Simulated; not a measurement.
Cubic ReO3, treated with BLYP (plane waves, PAW).

Run with plane-wave cutoff 520 eV, 14×14×14 k mesh, Fermi–Dirac smearing 0.05 eV, no spin polarisation, scalar-relativistic PAW data made under PBE.

Equation-of-state points:

| V (Å³/atom) | E − E_lowest (meV/atom) | P (GPa) |
|---|---|---|
| 12.948 | 39.22 | 16.11 |
| 13.223 | 16.76 | 10.13 |
| 13.499 | 4.03 | 4.78 |
| 13.774 | 0.00 | 0.00 |
| 14.050 | 3.74 | -4.26 |
| 14.325 | 14.40 | -8.07 |
| 14.601 | 31.26 | -11.47 |

Task: Estimate the bulk modulus from the pressures at 13.499 and 14.050 Å³/atom, and compare it with a fit to all energies.

Result: B = −V dP/dV. Between V = 13.499 and 14.050 Å³/atom, dP/dV = (-4.26 − (4.78))/(14.050 − 13.499) = -16.4 GPa per Å³/atom; at the midpoint 13.774 Å³/atom this gives B ≈ 226 GPa. The third-order Birch–Murnaghan fit gives V0 = 13.774 Å³/atom, B0 = 225 GPa, B′ = 4.7, which lies within 1 % of that estimate.

Measured, for comparison: equilibrium volume per atom 13.18 Å³/atom (12 K, zero-point motion not removed; as tabulated in Božin et al. (2012), arXiv:1206.7116). Computed (rounded) less measured: equilibrium volume per atom +4.5 %.

Spin–orbit coupling is not included.

Static lattice: no zero-point or thermal effects.

The program is a code for electronic structure.
